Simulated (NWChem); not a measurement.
**B3LYP/6-31G(d) (spherical functions) run of C2H2 (acetylene)**

Aim: the vertical ionisation energy of C2H2 (acetylene) at B3LYP/6-31G* (spherical functions), from 2 runs. 

The calculation is run with NWChem 7.3.0.

1 further run of the same task is left out (set aside as unsound or not needed).

**What was measured.**

NIST CCCBDB quotes, for the gas: vertical ionisation energy 11.49 eV.

The runs below are set against these values where they give the same quantity.

## (1) The molecule

C2H2: 4 atoms, total charge 0, spin state singlet. SMILES: `C#C`. The shape is that of a PBE0-D4/def2-TZVP optimisation.

Bond lengths: C1–C2 1.197 Å, C1–H3 1.065 Å, C2–H4 1.065 Å. Angles: C1–C2–H4 180.0°, C2–C1–H3 180.0°.

## (2) The energy at B3LYP/6-31G(d) (spherical functions)

The input, mymol.nw:

```
echo
start mymol
memory 2200 mb

geometry units angstrom noautosym nocenter noautoz
C        0.155500      -0.542100       0.200400
C       -0.155500       0.542100      -0.200400
H        0.432200      -1.506500       0.556900
H       -0.432200       1.506500      -0.556900
end

basis spherical bse
* library 6-31G*
end

dft
xc b3lyp
grid xcoarse
convergence energy 1e-08
iterations 100
mulliken
print low
end

task dft
```

The run is started by

```bash
$ nwchem mymol.nw > mymol.out
```

Log:

```text
[...]
 d= 0,ls=0.0,diis     1    -77.2989889956 -1.02D+02  1.37D-02  1.92D-01     0.1
[...]
 d= 0,ls=0.0,diis     7    -77.3234774480 -8.27D-11  3.12D-08  1.97D-13     0.3
         Total DFT energy =      -77.323477447964
      One electron energy =     -152.162504376611
           Coulomb energy =       61.516950817506
    Exchange-Corr. energy =      -11.523330499828
 Nuclear repulsion energy =       24.845406610968
[...]
      Total Density - Mulliken Population Analysis
     ---------------------------------------------
    Atom       Charge   Shell Charges
 -----------   ------   -------------------------------------------------------
    1 C    6     6.19   2.00  0.69  2.00  0.56  0.91  0.02
    2 C    6     6.19   2.00  0.69  2.00  0.56  0.91  0.02
    3 H    1     0.81   0.51  0.30
    4 H    1     0.81   0.51  0.30
[...]
```

Run time: 0.86 s. Hardware: 1 thread of Intel Xeon 6975P-C (Granite Rapids), shared host; peak memory 0.1 GiB.

## (3) The doublet cation, same level

The input, sp.nw:

```
start sp
title "C2H2"
memory stack 880 mb heap 220 mb global 1100 mb
charge 1

geometry units bohr noautosym nocenter noautoz
  C      0.29385241    -1.02442053     0.37870112
  C     -0.29385241     1.02442053    -0.37870112
  H      0.81673963    -2.84687241     1.05238848
  H     -0.81673963     2.84687241    -1.05238848
end

basis spherical bse
  * library 6-31G*
end

dft
  xc b3lyp
  mult 2
  grid xcoarse
  convergence energy 1e-08
  maxiter 100
  mulliken
  print low
end

task dft energy
```

The run is started by

```bash
$ nwchem sp.nw > sp.out
```

Log:

```text
[...]
 d= 0,ls=0.0,diis     1    -76.8744447218 -1.02D+02  8.83D-03  9.02D-02     0.1
[...]
 d= 0,ls=0.0,diis     7    -76.9140012757 -8.05D-09  9.63D-08  1.90D-11     0.4
[...]
         Total DFT energy =      -76.914001275685
      One electron energy =     -146.978371999442
           Coulomb energy =       56.435905665825
    Exchange-Corr. energy =      -11.216939765156
 Nuclear repulsion energy =       24.845404823088
[...]
      Total Density - Mulliken Population Analysis
     ---------------------------------------------
    Atom       Charge   Shell Charges
 -----------   ------   -------------------------------------------------------
    1 C    6     5.86   2.00  0.77  1.89  0.56  0.62  0.03
    2 C    6     5.86   2.00  0.77  1.89  0.56  0.62  0.03
    3 H    1     0.64   0.48  0.16
    4 H    1     0.64   0.48  0.16
[...]
      <S2> =      0.7515 (Exact =     0.7500)
[...]
```

It took 0.95 s on 1 thread of Intel Xeon 6975P-C (Granite Rapids), shared host; peak memory 0.1 GiB.

## (4) Results

Level: B3LYP/6-31G* (spherical functions).

```
                                          quantity         value
                        singlet C2H2: total energy  -77.32348 Eh
                      doublet cation: total energy  -76.91400 Eh
                              doublet cation: ⟨S²⟩         0.751
vertical ionisation energy (to the doublet cation)     11.142 eV
```

Removing an electron at fixed nuclei costs 11.14 eV (257 kcal/mol). The measured vertical value is 11.49 eV (NIST CCCBDB): this level is 0.35 eV (3 %) too low.
